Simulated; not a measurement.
hcp Re, treated with PBE+SOC (plane waves, PAW).

Run with plane-wave cutoff 520 eV, 24×24×12 k mesh (along the axes of the cell as run), Fermi–Dirac smearing 0.05 eV, PAW data made under PBE.

Shape and atoms are relaxed at each volume.

Pressure at four volumes; x = ln(V/14.974 Å³). One pressure is withheld.

```csv
V (Å³/atom),x,P (GPa)
14.375,-0.0408,?
14.675,-0.0202,7.59
14.974,0.0000,-0.01
15.573,0.0392,-12.91
```

### Question
Pass a parabola P(x) through the three rows shown, estimate the bulk modulus and its pressure derivative near zero pressure, and predict the withheld pressure.

### Answer
Slopes between the rows: (-0.01 − (7.59))/(0.0000 − (-0.0202)) = -376.24 and (-12.91 − (-0.01))/(0.0392 − (0.0000)) = -329.08 GPa. Their difference over the span 0.0594 is c = 47.16/0.0594 = 793.9 GPa, so P(x) = 7.59 + (-376.24)(x − (-0.0202)) + 793.9 (x − (-0.0202))(x − (0.0000)). At the middle row B = −dP/dx = −[-376.24 + 793.9 × 0.0202] = 360.2 GPa, and B′ = dB/dP = 2c/B = 4.4. At x = -0.0408 the parabola gives 16.01 GPa; the run gives 16.07 GPa. The Birch–Murnaghan fit to the energies at all volumes has B0 = 359 GPa and B′ = 4.5.

Measured, for comparison: bulk modulus 369 GPa (zero-point energy and finite temperature contributions removed, sources range from 369 to 381; as tabulated in doi:10.1021/acs.jctc.3c00612). Computed less measured: bulk modulus -2.7 % (-2.7 % to -6 % over the range).

The program is a quantum-chemistry and plane-wave code.
